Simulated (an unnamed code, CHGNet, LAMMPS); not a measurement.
# Ladder of methods for the equilibrium lattice constant a of cubic perovskite BaSnO3

Reference value: 4.116 Å (measured, temperature not stated, no zero-point or thermal correction; as tabulated in Lee et al. (2017), arXiv:1707.09778).

```
level (code)                                 value (Å)
-------------------------------------------  ---------
ionic model pedone2006 (rigid ions, LAMMPS)      4.125
CHGNet-r²SCAN                                    4.144
LDA (unnamed code)                                         ?
PBE (unnamed code)                                         ?
PBEsol (unnamed code)                                  4.122
PBEsol+SOC (unnamed code)                              4.122
rVV10 (unnamed code)                                       ?
r²SCAN (unnamed code)                                      ?
r²SCAN-D4 (unnamed code)                               4.123
r²SCAN+rVV10 (unnamed code)                            4.118
HSE06 (unnamed code)                                   4.122
PBE0 (unnamed code)                                    4.121
```

Task: Fill in the missing entries.

Result: 
- LDA (unnamed code), value (Å): 4.083
- PBE (unnamed code), value (Å): 4.176
- rVV10 (unnamed code), value (Å): 4.189
- r²SCAN (unnamed code), value (Å): 4.131

Differences against the reference: ionic model pedone2006 +0.22 %, CHGNet-r²SCAN +0.68 %, LDA -0.80 %, PBE +1.46 %, PBEsol +0.15 %, PBEsol+SOC +0.15 %, rVV10 +1.77 %, r²SCAN +0.36 %, r²SCAN-D4 +0.17 %, r²SCAN+rVV10 +0.05 %, HSE06 +0.15 %, PBE0 +0.12 %.

The reference's temperature isn't stated, so close values are not ranked against it. Off by more than 1.25 %, or 1.75 % on the side where a correction would as a rule narrow the miss (bounds picked here): rVV10 (+1.77 %), PBE (+1.46 %).

The reference isn't brought to a static lattice, while the calculations are for one, so the differences are not the levels' errors alone. A static lattice is as a rule a little smaller than the measured one.  Cutoffs and k meshes differ between the levels. The unnamed code's density-functional and Hartree–Fock values are scalar-relativistic unless marked +SOC, with PAW data made under PBE.

Empirical potentials (ionic model pedone2006) are fitted to chosen data: where that held the value shown, agreement is built in, and what lay outside the fit can be far off. Machine-learned potentials (CHGNet-r²SCAN) are trained on DFT data: a solid inside that data is no test of them.

Differences are worked out from the printed values.
